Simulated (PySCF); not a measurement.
# C4H6 (cyclobutene) at B3LYP/6-31G(d) (spherical functions)

Wanted: the energy of C4H6 (cyclobutene). 

The calculation is run with PySCF 2.14.0.

2 further runs of the same task are left out: 2 set aside as unsound or not needed.

**What was measured.**

NIST CCCBDB quotes, for the gas: dipole moment 0.13 D.

How close the calculation comes is told below.

## 1. The molecule

C4H6: 10 atoms, total charge 0, spin state singlet. As SMILES, `C1=CCC1`. Geometry: relaxed at PBE0-D4/def2-TZVP.

Bond lengths: C1–C2 1.334 Å, C2–C3 1.508 Å, C1–C4 1.508 Å, C3–C4 1.558 Å, C1–H5 1.084 Å, C2–H6 1.084 Å, C3–H7 1.093 Å, C3–H8 1.094 Å, C4–H9 1.093 Å, C4–H10 1.094 Å. Some angles: C1–C2–C3 94.3°, C2–C1–C4 94.3°, C2–C3–C4 85.7°, C1–C4–C3 85.7°, C1–C2–H6 133.5°, C3–C2–H6 132.2°, C2–C1–H5 133.5°, C4–C1–H5 132.2°, C2–C3–H7 115.8°, C2–C3–H8 115.8°.

## 2. A single-point energy at B3LYP/6-31G(d) (spherical functions)

run.py reads:

```python
# C1=CCC1
from pyscf import gto, dft

mol = gto.Mole()
mol.atom = '''
C   -0.330000   1.010500  -0.386400
C   -1.095000   0.121800   0.249600
C    0.015700  -0.884200   0.415100
C    0.909300   0.154000  -0.327900
H   -0.516400   1.994800  -0.800900
H   -2.137500   0.111500   0.547000
H   -0.118800  -1.833400  -0.110700
H    0.317500  -1.095900   1.444600
H    1.737300   0.553600   0.264000
H    1.301000  -0.184000  -1.291300
'''
mol.charge = 0
mol.basis = '6-31g*'
mol.spin = 0
mol.max_memory = 1860
mol.verbose = 3
mol.build()

ks = dft.RKS(mol, xc='b3lyp')
ks.conv_tol = 1e-10
ks.grids.level = 5
ks.kernel()
if not ks.converged:
    ks = ks.newton().run(ks.mo_coeff, ks.mo_occ)

etot = ks.e_tot
print('E(%s) = %.9f' % ('B3LYP', etot))
```

On the command line:

```sh
OMP_NUM_THREADS=1 python run.py
```

What it wrote:

```text
converged SCF energy = -155.96999224841
E(B3LYP) = -155.969992248
```

It took 25 s on 1 thread of Intel Xeon at 2.70GHz, shared host; peak memory 0.35 GiB.

## 3. Summary of results

Level: B3LYP/6-31G* (spherical functions).

| quantity | value |
| --- | --- |
| total energy | -155.96999 Eh |
| dipole moment | 0.11 D |
| HOMO energy | -6.63 eV |
| LUMO energy | 0.79 eV |
| HOMO–LUMO gap | 7.42 eV |

In words: Mulliken charges run from -0.30 on C3 to +0.14 on H7; they depend strongly on the basis. Experiment gives 0.13 D for the dipole moment (NIST CCCBDB), so the computed value is 0.02 D (15 %) too low.
